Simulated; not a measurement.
Results of HSE06 form with 35 % exact exchange (plane waves, PAW) for 1T (CdI2-type) HfS₂.

Run with plane-wave cutoff 460 eV, 9×9×4 k mesh (along the axes of the cell as run), Fermi–Dirac smearing 0.01 eV, scalar-relativistic PAW data made under PBE.

Cell (relaxed with PBE-D3(BJ)):

```cif
data_HfS2
_chemical_formula_sum 'Hf1 S2'
_space_group_name_H-M_alt 'P 1'
_space_group_IT_number 1
_cell_length_a 3.60581
_cell_length_b 3.60581
_cell_length_c 5.76990
_cell_angle_alpha 90.000
_cell_angle_beta 90.000
_cell_angle_gamma 120.000
loop_
_space_group_symop_operation_xyz
  'x, y, z'
loop_
_atom_site_label
_atom_site_type_symbol
_atom_site_fract_x
_atom_site_fract_y
_atom_site_fract_z
_atom_site_occupancy
Hf1 Hf 0.00000 0.00000 0.00000 1
S1 S 0.66667 0.33333 0.74759 1
S2 S 0.33333 0.66667 0.25241 1
```

Question: Give the computed band gap, smallest direct gap on the k points sampled and Γ–Γ gap.

Answer: 
* **band gap**: 2.01 eV
* **smallest direct gap on the k points sampled**: 3.12 eV
* **Γ–Γ gap**: 3.19 eV

Measured, for comparison: band gap 1.8 eV (temperature not stated, no zero-point or thermal correction, fundamental, indirect, sources range from 1.80 to 1.96; as tabulated in Rybak et al. (2022), arXiv:2210.12074).

Note: cell and atoms aren't relaxed at this level (pressure 1.5 GPa); the layer spacing is that of PBE-D3(BJ), which includes dispersion.

Spin–orbit coupling is not included.

The computed numbers hold no vibrational or temperature effects.

It cost around 7 core-minutes (rough) of CPU time.
